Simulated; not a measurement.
**PHF2 (triplet): PBE, r2SCAN, PBE0, B3LYP, wB97M-V, B2PLYP over vertical spin and charge gaps, cc-pVDZ**

How well do these functionals follow the top wave-function level for PHF2 (triplet) over vertical spin and charge gaps?

Method: cc-pVDZ, all electrons in the functionals, frozen cores in the correlation of double hybrids and RPA; program: unnamed code, Gaussian basis.

The runs, in order: PBE, r2SCAN, PBE0, B3LYP, wB97M-V, B2PLYP, at charge 0, triplet; charge 0, singlet; charge 0, quintet; charge 1, doublet; charge 1, quartet.

12 further runs of the same task are left out: 6 for a known fault of the program, 6 set aside as unsound or not needed. Runs told in other sessions of the task aren't counted.

## Step 1: What is computed

The geometry is a PBE0/def2-TZVP stationary point (not a proven minimum).

4 atoms, charge 0, spin multiplicity 3.

Atoms are counted from 1 here; the program's logs count them from 0.

Bond lengths: F1–P2 1.632 Å, P2–F3 1.632 Å, P2–H4 1.402 Å. Angles: F1–P2–F3 164.9°, F1–P2–H4 97.6°, F3–P2–H4 97.6°.

No dispersion term is added; wB97M-V holds VV10 nonlocal correlation. B3LYP takes the VWN-RPA correlation.

The geometry shown and the zero of energy belong to the point charge 0, triplet. The yardstick, UCCSDT(Q), and other wave-function levels (R restricted, U unrestricted, valence and pair active spaces) come from earlier runs.

## Step 2: PBE, charge 0, triplet

Input file in.yaml:

```yaml
crystal:
  periodic: [false, false, false]
  atoms:
    - {symbol: F, position_ang: [0.000000, -0.118388, 1.617771]}
    - {symbol: P, position_ang: [0.000000, 0.096465, 0.000000]}
    - {symbol: F, position_ang: [0.000000, -0.118388, -1.617771]}
    - {symbol: H, position_ang: [0.000000, 1.498583, 0.000000]}
basis:
  gaussian: {orbitals: cc-pVDZ}
magnetization: {spin_polarized: true, initial_magnetization: 2}
hamiltonian: {xc: {name: PBE}}
output: {orbitals: {seedname: orbitals}}
```

Started as:

```
$ dft run in.yaml --threads 1 --pin off --events-out ev --progress --plain --max-ram 2816MiB --backend cpu
```

The program printed, shortened:

```text
Functional definition: PBE
  name "PBE"
  cite "Perdew, Burke & Ernzerhof, Phys. Rev. Lett. 77, 3865 (1996) doi:10.1103/PhysRevLett.77.3865"
  parent pbe
[...]
592 factors; their error is unknown
[...]
mean field -14727.55101782 eV, -541.2275172124 hartree, gradient 8.0e-6 eV, S^2 2.002360; 0 other end points of the search recorded, 0 dependent functions left out
reference -14727.55103762 eV, -541.2275179398 hartree; 18, 16 occupied and 33, 35 virtual orbitals, 592 factors
Total energy: -14727.55103762 eV, -541.2275179398 hartree
```

Run time: 0.94 s. Hardware: 1 thread of AMD EPYC 7R13, shared host.

From the report: ⟨S²⟩ of the determinant 2.002 (pure triplet: 2.00).

## Step 3: PBE, charge 0, singlet

in.yaml, as its differences from that of step 2:

```diff
@@ -9,3 +9,3 @@
   gaussian: {orbitals: cc-pVDZ}
-magnetization: {spin_polarized: true, initial_magnetization: 2}
+magnetization: {spin_polarized: true, initial_magnetization: 0}
 hamiltonian: {xc: {name: PBE}}
```

The command is unchanged.

The program printed, shortened:

```text
Functional definition: PBE
  name "PBE"
  cite "Perdew, Burke & Ernzerhof, Phys. Rev. Lett. 77, 3865 (1996) doi:10.1103/PhysRevLett.77.3865"
  parent pbe
[...]
592 factors; their error is unknown
[...]
mean field -14727.58757568 eV, -541.2288606890 hartree, gradient 7.9e-6 eV, S^2 0.734026; 9 other end points of the search recorded, 0 dependent functions left out
reference -14727.58759439 eV, -541.2288613766 hartree; 17, 17 occupied and 34, 34 virtual orbitals, 592 factors
Total energy: -14727.58759439 eV, -541.2288613766 hartree
```

It took 4.4 s on 1 thread of AMD EPYC 7R13, shared host.

From the report: ⟨S²⟩ of the determinant 0.734 (pure singlet: 0.00). The determinant of PBE (⟨S²⟩ 0.73) is far from a pure spin state, so its energy mixes those of several spin states; that is harmless only where they are near-degenerate.

From charge 0, triplet: -0.8 kcal/mol.

## Step 4: PBE, charge 0, quintet

in.yaml, as its differences from that of step 3:

```diff
@@ -9,3 +9,3 @@
   gaussian: {orbitals: cc-pVDZ}
-magnetization: {spin_polarized: true, initial_magnetization: 0}
+magnetization: {spin_polarized: true, initial_magnetization: 4}
 hamiltonian: {xc: {name: PBE}}
```

The command is unchanged.

The program printed, shortened:

```text
Functional definition: PBE
  name "PBE"
  cite "Perdew, Burke & Ernzerhof, Phys. Rev. Lett. 77, 3865 (1996) doi:10.1103/PhysRevLett.77.3865"
  parent pbe
[...]
592 factors; their error is unknown
[...]
mean field -14718.41250833 eV, -540.8916831829 hartree, gradient 3.1e-5 eV, S^2 6.002932; 9 other end points of the search recorded, 0 dependent functions left out
reference -14718.41253177 eV, -540.8916840441 hartree; 19, 15 occupied and 32, 36 virtual orbitals, 592 factors
Total energy: -14718.41253177 eV, -540.8916840441 hartree
```

It took 4.5 s on 1 thread of AMD EPYC 7R13, shared host.

From the report: ⟨S²⟩ of the determinant 6.003 (pure quintet: 6.00).

From charge 0, triplet: +210.7 kcal/mol.

## Step 5: PBE, charge 1, doublet

in.yaml, as its differences from that of step 4:

```diff
@@ -9,3 +9,4 @@
   gaussian: {orbitals: cc-pVDZ}
-magnetization: {spin_polarized: true, initial_magnetization: 4}
+total_charge: 1
+magnetization: {spin_polarized: true, initial_magnetization: 1}
 hamiltonian: {xc: {name: PBE}}
```

The command is unchanged.

The program printed, shortened:

```text
Functional definition: PBE
  name "PBE"
  cite "Perdew, Burke & Ernzerhof, Phys. Rev. Lett. 77, 3865 (1996) doi:10.1103/PhysRevLett.77.3865"
  parent pbe
[...]
592 factors; their error is unknown
[...]
mean field -14718.43184383 eV, -540.8923937494 hartree, gradient 3.5e-5 eV, S^2 0.753823; 3 other end points of the search recorded, 0 dependent functions left out
reference -14718.43186286 eV, -540.8923944488 hartree; 17, 16 occupied and 34, 35 virtual orbitals, 592 factors
Total energy: -14718.43186286 eV, -540.8923944488 hartree
```

Run time: 1.6 s. Hardware: 1 thread of AMD EPYC 7R13, shared host.

From the report: ⟨S²⟩ of the determinant 0.754 (pure doublet: 0.75).

From charge 0, triplet: +210.3 kcal/mol.

## Step 6: PBE, charge 1, quartet

in.yaml, as its differences from that of step 5:

```diff
@@ -10,3 +10,3 @@
 total_charge: 1
-magnetization: {spin_polarized: true, initial_magnetization: 1}
+magnetization: {spin_polarized: true, initial_magnetization: 3}
 hamiltonian: {xc: {name: PBE}}
```

Launched as before.

The program printed, shortened:

```text
Functional definition: PBE
  name "PBE"
  cite "Perdew, Burke & Ernzerhof, Phys. Rev. Lett. 77, 3865 (1996) doi:10.1103/PhysRevLett.77.3865"
  parent pbe
[...]
592 factors; their error is unknown
[...]
mean field -14714.31013651 eV, -540.7409237992 hartree, gradient 2.7e-5 eV, S^2 3.753455; 10 other end points of the search recorded, 0 dependent functions left out
reference -14714.31015651 eV, -540.7409245343 hartree; 18, 15 occupied and 33, 36 virtual orbitals, 592 factors
Total energy: -14714.31015651 eV, -540.7409245343 hartree
```

Run time: 4.8 s. Hardware: 1 thread of AMD EPYC 7R13, shared host.

From the report: ⟨S²⟩ of the determinant 3.753 (pure quartet: 3.75).

From charge 0, triplet: +305.3 kcal/mol.

## Step 7: r2SCAN, charge 0, triplet

in.yaml, as its differences from that of step 6:

```diff
@@ -9,5 +9,4 @@
   gaussian: {orbitals: cc-pVDZ}
-total_charge: 1
-magnetization: {spin_polarized: true, initial_magnetization: 3}
-hamiltonian: {xc: {name: PBE}}
-output: {orbitals: {seedname: orbitals}}
+magnetization: {spin_polarized: true, initial_magnetization: 2}
+hamiltonian: {xc: {name: r2SCAN}}
+output: {forces: true}
```

Same command.

The program printed:

```text
Functional definition: r2SCAN
  name "r2SCAN"
  cite "Furness, Kaplan, Ning, Perdew & Sun, J. Phys. Chem. Lett. 11, 8208 (2020) doi:10.1021/acs.jpclett.0c02405"
  cite "Furness, Kaplan, Ning, Perdew & Sun, J. Phys. Chem. Lett. 11, 9248 (2020) doi:10.1021/acs.jpclett.0c03077"
  parent r2scan
  parameter k0 = 0.174
  parameter k1 = 0.065
  parameter a1 = 4.9479
  exchange = r2scan_x(k0 = k0, k1 = k1, a1 = a1)
  correlation = r2scan_c
592 factors; their error is unknown
mean field evaluation 1: about -14732.5857 eV, gradient 2.3e1 eV
mean field evaluation 2: about -14728.2396 eV, gradient 4.3e1 eV
mean field evaluation 4: about -14734.2128 eV, gradient 5.1e-1 eV
mean field evaluation 8: about -14734.1899 eV, gradient 4.4e-2 eV
mean field evaluation 16: about -14734.1899 eV, gradient 2.4e-5 eV
mean field -14734.18987178 eV, -541.4714905953 hartree, gradient 2.2e-5 eV, S^2 2.005570; 0 other end points of the search recorded, 0 dependent functions left out
the calculation of the forces begins
reference -14734.18987779 eV, -541.4714908163 hartree; 18, 16 occupied and 33, 35 virtual orbitals, 592 factors
Total energy: -14734.18987779 eV, -541.4714908163 hartree
Atom 0 at     0.000000    -0.118388     1.617771 Å, force     0.000000    -0.183248     1.581642 eV/Å
Atom 1 at     0.000000     0.096465     0.000000 Å, force    -0.000000     0.005251     0.000000 eV/Å
Atom 2 at     0.000000    -0.118388    -1.617771 Å, force     0.000000    -0.183248    -1.581642 eV/Å
Atom 3 at     0.000000     1.498583     0.000000 Å, force     0.000000     0.361245     0.000000 eV/Å
Dipole moment:     0.000000     0.179024     0.000000 e Å
```

Wall time 2.4 s (1 thread of AMD EPYC 7R13, shared host).

From the report: ⟨S²⟩ of the determinant 2.006 (pure triplet: 2.00).

## Step 8: r2SCAN, charge 0, singlet

in.yaml, as its differences from that of step 7:

```diff
@@ -9,4 +9,3 @@
   gaussian: {orbitals: cc-pVDZ}
-magnetization: {spin_polarized: true, initial_magnetization: 2}
+magnetization: {spin_polarized: true, initial_magnetization: 0}
 hamiltonian: {xc: {name: r2SCAN}}
-output: {forces: true}
```

Launched as before.

The program printed, shortened:

```text
Functional definition: r2SCAN
  name "r2SCAN"
  cite "Furness, Kaplan, Ning, Perdew & Sun, J. Phys. Chem. Lett. 11, 8208 (2020) doi:10.1021/acs.jpclett.0c02405"
  cite "Furness, Kaplan, Ning, Perdew & Sun, J. Phys. Chem. Lett. 11, 9248 (2020) doi:10.1021/acs.jpclett.0c03077"
  parent r2scan
[...]
592 factors; their error is unknown
[...]
mean field -14734.06986777 eV, -541.4670805293 hartree, gradient 1.6e-5 eV, S^2 0.839681; 6 other end points of the search recorded, 0 dependent functions left out
reference -14734.06987363 eV, -541.4670807447 hartree; 17, 17 occupied and 34, 34 virtual orbitals, 592 factors
Total energy: -14734.06987363 eV, -541.4670807447 hartree
```

Wall time 7.5 s (1 thread of AMD EPYC 7R13, shared host).

From the report: ⟨S²⟩ of the determinant 0.840 (pure singlet: 0.00). The determinant of r2SCAN (⟨S²⟩ 0.84) is far from a pure spin state, so its energy mixes those of several spin states; that is harmless only where they are near-degenerate.

From charge 0, triplet: +2.8 kcal/mol.

## Step 9: r2SCAN, charge 0, quintet

in.yaml, as its differences from that of step 8:

```diff
@@ -9,3 +9,4 @@
   gaussian: {orbitals: cc-pVDZ}
-magnetization: {spin_polarized: true, initial_magnetization: 0}
+magnetization: {spin_polarized: true, initial_magnetization: 4}
 hamiltonian: {xc: {name: r2SCAN}}
+output: {forces: true}
```

The command is unchanged.

The program printed:

```text
Functional definition: r2SCAN
  name "r2SCAN"
  cite "Furness, Kaplan, Ning, Perdew & Sun, J. Phys. Chem. Lett. 11, 8208 (2020) doi:10.1021/acs.jpclett.0c02405"
  cite "Furness, Kaplan, Ning, Perdew & Sun, J. Phys. Chem. Lett. 11, 9248 (2020) doi:10.1021/acs.jpclett.0c03077"
  parent r2scan
  parameter k0 = 0.174
  parameter k1 = 0.065
  parameter a1 = 4.9479
  exchange = r2scan_x(k0 = k0, k1 = k1, a1 = a1)
  correlation = r2scan_c
592 factors; their error is unknown
mean field evaluation 1: about -14724.1009 eV, gradient 8.9e0 eV
mean field evaluation 2: about -14724.2889 eV, gradient 1.1e1 eV
mean field evaluation 4: about -14724.9938 eV, gradient 2.4e0 eV
mean field evaluation 8: about -14724.9909 eV, gradient 4.7e-2 eV
mean field evaluation 16: about -14724.9909 eV, gradient 6.7e-5 eV
mean field -14724.99091888 eV, -541.1334353115 hartree, gradient 6.7e-5 eV, S^2 6.007864; 0 other end points of the search recorded, 0 dependent functions left out
the calculation of the forces begins
reference -14724.99092626 eV, -541.1334355827 hartree; 19, 15 occupied and 32, 36 virtual orbitals, 592 factors
Total energy: -14724.99092626 eV, -541.1334355827 hartree
Atom 0 at     0.000000    -0.118388     1.617771 Å, force     0.000000     0.897219     2.664004 eV/Å
Atom 1 at     0.000000     0.096465     0.000000 Å, force    -0.000000   -11.503793     0.000000 eV/Å
Atom 2 at     0.000000    -0.118388    -1.617771 Å, force     0.000000     0.897219    -2.664004 eV/Å
Atom 3 at     0.000000     1.498583     0.000000 Å, force     0.000000     9.709355     0.000000 eV/Å
Dipole moment:     0.000000    -0.178735     0.000000 e Å
```

It took 2.1 s on 1 thread of AMD EPYC 7R13, shared host.

From the report: ⟨S²⟩ of the determinant 6.008 (pure quintet: 6.00).

From charge 0, triplet: +212.1 kcal/mol.

## Step 10: r2SCAN, charge 1, doublet

in.yaml, as its differences from that of step 9:

```diff
@@ -9,3 +9,4 @@
   gaussian: {orbitals: cc-pVDZ}
-magnetization: {spin_polarized: true, initial_magnetization: 4}
+total_charge: 1
+magnetization: {spin_polarized: true, initial_magnetization: 1}
 hamiltonian: {xc: {name: r2SCAN}}
```

Same command.

The program printed:

```text
Functional definition: r2SCAN
  name "r2SCAN"
  cite "Furness, Kaplan, Ning, Perdew & Sun, J. Phys. Chem. Lett. 11, 8208 (2020) doi:10.1021/acs.jpclett.0c02405"
  cite "Furness, Kaplan, Ning, Perdew & Sun, J. Phys. Chem. Lett. 11, 9248 (2020) doi:10.1021/acs.jpclett.0c03077"
  parent r2scan
  parameter k0 = 0.174
  parameter k1 = 0.065
  parameter a1 = 4.9479
  exchange = r2scan_x(k0 = k0, k1 = k1, a1 = a1)
  correlation = r2scan_c
592 factors; their error is unknown
mean field evaluation 1: about -14712.3096 eV, gradient 6.1e1 eV
mean field evaluation 2: about -14624.5577 eV, gradient 1.6e2 eV
mean field evaluation 4: about -14724.5523 eV, gradient 5.1e0 eV
mean field evaluation 8: about -14724.6652 eV, gradient 4.5e-2 eV
mean field evaluation 16: about -14724.6375 eV, gradient 8.5e-5 eV
mean field evaluation 32: about -14724.4087 eV, gradient 2.9e0 eV
mean field -14724.63745478 eV, -541.1204457454 hartree, gradient 8.4e-5 eV, S^2 0.757958; 4 other end points of the search recorded, 0 dependent functions left out
the calculation of the forces begins
reference -14724.63746046 eV, -541.1204459542 hartree; 17, 16 occupied and 34, 35 virtual orbitals, 592 factors
Total energy: -14724.63746046 eV, -541.1204459542 hartree
Atom 0 at     0.000000    -0.118388     1.617771 Å, force    -0.000000     0.187492    -0.791315 eV/Å
Atom 1 at     0.000000     0.096465     0.000000 Å, force     0.000000    -1.096678     0.000000 eV/Å
Atom 2 at     0.000000    -0.118388    -1.617771 Å, force    -0.000000     0.187492     0.791315 eV/Å
Atom 3 at     0.000000     1.498583     0.000000 Å, force    -0.000000     0.721694     0.000000 eV/Å
Dipole moment:     0.000000     0.332025     0.000000 e Å
```

It took 4.7 s on 1 thread of AMD EPYC 7R13, shared host.

From the report: ⟨S²⟩ of the determinant 0.758 (pure doublet: 0.75).

From charge 0, triplet: +220.3 kcal/mol.

## Step 11: r2SCAN, charge 1, quartet

in.yaml, as its differences from that of step 10:

```diff
@@ -10,4 +10,3 @@
 total_charge: 1
-magnetization: {spin_polarized: true, initial_magnetization: 1}
+magnetization: {spin_polarized: true, initial_magnetization: 3}
 hamiltonian: {xc: {name: r2SCAN}}
-output: {forces: true}
```

The command is unchanged.

The program printed, shortened:

```text
Functional definition: r2SCAN
  name "r2SCAN"
  cite "Furness, Kaplan, Ning, Perdew & Sun, J. Phys. Chem. Lett. 11, 8208 (2020) doi:10.1021/acs.jpclett.0c02405"
  cite "Furness, Kaplan, Ning, Perdew & Sun, J. Phys. Chem. Lett. 11, 9248 (2020) doi:10.1021/acs.jpclett.0c03077"
  parent r2scan
[...]
592 factors; their error is unknown
[...]
mean field -14720.69753786 eV, -540.9756564692 hartree, gradient 3.1e-5 eV, S^2 3.759802; 10 other end points of the search recorded, 0 dependent functions left out
reference -14720.69754396 eV, -540.9756566934 hartree; 18, 15 occupied and 33, 36 virtual orbitals, 592 factors
Total energy: -14720.69754396 eV, -540.9756566934 hartree
```

It took 14 s on 1 thread of AMD EPYC 7R13, shared host.

From the report: ⟨S²⟩ of the determinant 3.760 (pure quartet: 3.75).

From charge 0, triplet: +311.1 kcal/mol.

## Step 12: PBE0, charge 0, triplet

in.yaml, as its differences from that of step 11:

```diff
@@ -9,4 +9,4 @@
   gaussian: {orbitals: cc-pVDZ}
-total_charge: 1
-magnetization: {spin_polarized: true, initial_magnetization: 3}
-hamiltonian: {xc: {name: r2SCAN}}
+magnetization: {spin_polarized: true, initial_magnetization: 2}
+hamiltonian: {xc: {name: PBE0}}
+output: {forces: true, orbitals: {seedname: orbitals}}
```

Launched as before.

The program printed:

```text
Functional definition: PBE0
  name "PBE0"
  cite "Adamo & Barone, J. Chem. Phys. 110, 6158 (1999) doi:10.1063/1.478522"
  cite "Perdew, Burke & Ernzerhof, Phys. Rev. Lett. 77, 3865 (1996) doi:10.1103/PhysRevLett.77.3865"
  parent pbe
  parameter a = 0.25
  parameter kappa = 0.804
  parameter beta = 0.06672455060314922
  exchange = (1 - a)*pbe_x(kappa = kappa, mu = beta*pi^2/3) + a*exact_x
  correlation = pbe_c(beta = beta)
494 factors; integrals over basis functions are off by at most 1.2e-3 eV
mean field evaluation 1: about -14726.5762 eV, gradient 2.3e1 eV
mean field evaluation 2: about -14724.2300 eV, gradient 3.6e1 eV
mean field evaluation 4: about -14728.1534 eV, gradient 2.8e-1 eV
mean field evaluation 8: about -14728.3010 eV, gradient 5.6e-2 eV
mean field evaluation 16: about -14728.3010 eV, gradient 6.9e-5 eV
mean field -14728.30103994 eV, -541.2550800169 hartree, gradient 3.7e-5 eV, S^2 2.004019; 0 other end points of the search recorded, 0 dependent functions left out
the calculation of the forces begins
reference -14728.30105483 eV, -541.2550805640 hartree; 18, 16 occupied and 33, 35 virtual orbitals, 494 factors
Total energy: -14728.30105483 eV, -541.2550805640 hartree
Atom 0 at     0.000000    -0.118388     1.617771 Å, force    -0.000000    -0.164338     1.414921 eV/Å
Atom 1 at     0.000000     0.096465     0.000000 Å, force     0.000000    -0.019454     0.000000 eV/Å
Atom 2 at     0.000000    -0.118388    -1.617771 Å, force    -0.000000    -0.164338    -1.414921 eV/Å
Atom 3 at     0.000000     1.498583     0.000000 Å, force    -0.000000     0.348129     0.000000 eV/Å
Dipole moment:     0.000000     0.187074     0.000000 e Å
```

Run time: 1.6 s. Hardware: 1 thread of AMD EPYC 7R13, shared host.

From the report: ⟨S²⟩ of the determinant 2.004 (pure triplet: 2.00).

## Step 13: PBE0, charge 0, singlet

in.yaml, as its differences from that of step 12:

```diff
@@ -9,4 +9,4 @@
   gaussian: {orbitals: cc-pVDZ}
-magnetization: {spin_polarized: true, initial_magnetization: 2}
+magnetization: {spin_polarized: true, initial_magnetization: 0}
 hamiltonian: {xc: {name: PBE0}}
-output: {forces: true, orbitals: {seedname: orbitals}}
+output: {orbitals: {seedname: orbitals}}
```

Same command.

The program printed, shortened:

```text
Functional definition: PBE0
  name "PBE0"
  cite "Adamo & Barone, J. Chem. Phys. 110, 6158 (1999) doi:10.1063/1.478522"
  cite "Perdew, Burke & Ernzerhof, Phys. Rev. Lett. 77, 3865 (1996) doi:10.1103/PhysRevLett.77.3865"
  parent pbe
[...]
494 factors; integrals over basis functions are off by at most 1.2e-3 eV
[...]
mean field -14728.24187467 eV, -541.2529057334 hartree, gradient 2.2e-5 eV, S^2 0.808019; 4 other end points of the search recorded, 0 dependent functions left out
reference -14728.24188857 eV, -541.2529062439 hartree; 17, 17 occupied and 34, 34 virtual orbitals, 494 factors
Total energy: -14728.24188857 eV, -541.2529062439 hartree
```

Wall time 2.9 s (1 thread of AMD EPYC 7R13, shared host).

From the report: ⟨S²⟩ of the determinant 0.808 (pure singlet: 0.00). The determinant of PBE0 (⟨S²⟩ 0.81) is far from a pure spin state, so its energy mixes those of several spin states; that is harmless only where they are near-degenerate.

From charge 0, triplet: +1.4 kcal/mol.

## Step 14: PBE0, charge 0, quintet

in.yaml, as its differences from that of step 13:

```diff
@@ -9,4 +9,4 @@
   gaussian: {orbitals: cc-pVDZ}
-magnetization: {spin_polarized: true, initial_magnetization: 0}
+magnetization: {spin_polarized: true, initial_magnetization: 4}
 hamiltonian: {xc: {name: PBE0}}
-output: {orbitals: {seedname: orbitals}}
+output: {forces: true, orbitals: {seedname: orbitals}}
```

Launched as before.

The program printed:

```text
Functional definition: PBE0
  name "PBE0"
  cite "Adamo & Barone, J. Chem. Phys. 110, 6158 (1999) doi:10.1063/1.478522"
  cite "Perdew, Burke & Ernzerhof, Phys. Rev. Lett. 77, 3865 (1996) doi:10.1103/PhysRevLett.77.3865"
  parent pbe
  parameter a = 0.25
  parameter kappa = 0.804
  parameter beta = 0.06672455060314922
  exchange = (1 - a)*pbe_x(kappa = kappa, mu = beta*pi^2/3) + a*exact_x
  correlation = pbe_c(beta = beta)
494 factors; integrals over basis functions are off by at most 1.2e-3 eV
mean field evaluation 1: about -14717.8328 eV, gradient 8.2e0 eV
mean field evaluation 2: about -14718.4890 eV, gradient 4.8e0 eV
mean field evaluation 4: about -14718.6228 eV, gradient 2.1e0 eV
mean field evaluation 8: about -14718.8271 eV, gradient 1.5e-1 eV
mean field evaluation 16: about -14718.8276 eV, gradient 1.1e-3 eV
a density is far from that of the atoms, so the factors are made again for it
531 factors; integrals over basis functions are off by at most 1.1e-3 eV
mean field -14718.82766171 eV, -540.9069397880 hartree, gradient 1.0e-5 eV, S^2 6.007228; 0 other end points of the search recorded, 0 dependent functions left out
the calculation of the forces begins
reference -14718.82767927 eV, -540.9069404334 hartree; 19, 15 occupied and 32, 36 virtual orbitals, 531 factors
Total energy: -14718.82767927 eV, -540.9069404334 hartree
Atom 0 at     0.000000    -0.118388     1.617771 Å, force     0.000000     0.954974     2.452490 eV/Å
Atom 1 at     0.000000     0.096465     0.000000 Å, force    -0.000000   -12.029222    -0.000000 eV/Å
Atom 2 at     0.000000    -0.118388    -1.617771 Å, force     0.000000     0.954974    -2.452490 eV/Å
Atom 3 at     0.000000     1.498583     0.000000 Å, force     0.000000    10.119274    -0.000000 eV/Å
Dipole moment:     0.000000    -0.142538     0.000000 e Å
```

Wall time 2.7 s (1 thread of AMD EPYC 7R13, shared host).

From the report: ⟨S²⟩ of the determinant 6.007 (pure quintet: 6.00).

From charge 0, triplet: +218.5 kcal/mol.

(Part 1 of 3 ends here.)
